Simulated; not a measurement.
## How far a parabola holds: energy against volume of rock-salt LiBr

Results of PBE (plane waves, PAW) for rock-salt LiBr. Run with plane-wave cutoff 520 eV, 10×10×10 k mesh, Fermi–Dirac smearing 0.01 eV, scalar-relativistic PAW data made under PBE. The cell has no free parameter but its volume, all volumes share cutoff and mesh, and the runs aren't spin-polarised. Energies are free energies at the run's smearing, counted from the lowest row; static lattice.

```csv
V (Å³/atom),E (meV/atom)
19.666,?
20.085,2.89
20.503,0.70
20.922,0.00
21.340,0.65
21.758,2.50
```

Taking a parabola for E over the 5 complete rows: With u = V - 20.9, the rows have u = -0.8150, -0.3970, 0.0220, 0.4400, 0.8580. Least squares gives E = 0.006 - 0.3640·u + 3.8510·u². Residuals (row less fit): 0.029, -0.057, 0.000, 0.059, -0.029; standard error 0.065 (degrees of freedom: 2). The fitted curve has its minimum at V = 20.9, where E = 0.00. Its curvature is d²E/dV² = 2 × 3.8510 meV/Å⁶, so B = V0·d²E/dV² × 0.1602 = 25.8 GPa.

Question: What does the fit predict for E at V = 19.666, and how far is the calculated value from it?

Answer: u = -1.2340, so E = 0.006 - 0.3640 × (-1.2340) + 3.8510 × (-1.2340)² = 6.319 meV/atom. The calculation gives 6.76 meV/atom, 0.441 meV/atom above the prediction (6.5 % of the range of E in the table). The row lies outside the fitted rows, so this is an extrapolation. From the scatter of the fitted rows alone, a prediction at this place has a standard error of 0.154 meV/atom, so the miss is 2.9 times that.

The residuals are curvature that a parabola lacks, not noise. A solid that stiffens under compression and softens on expansion lies above the parabola at the compressed end and under it at the expanded end, as this row does. A third-order Birch-Murnaghan fit to the whole scan has B0 = 25.7 GPa. Only scans are tabulated whose curvature falls smoothly with volume, and where the parabola meets the shown rows within 5 % of their range and misses the end by 0.1 meV or more.

Measured, for comparison: bulk modulus 26.3 GPa (4 K, not corrected to a static lattice; as tabulated in Doll and Stoll (1998), arXiv:cond-mat/9801031). Computed less measured: bulk modulus -2.3 %.
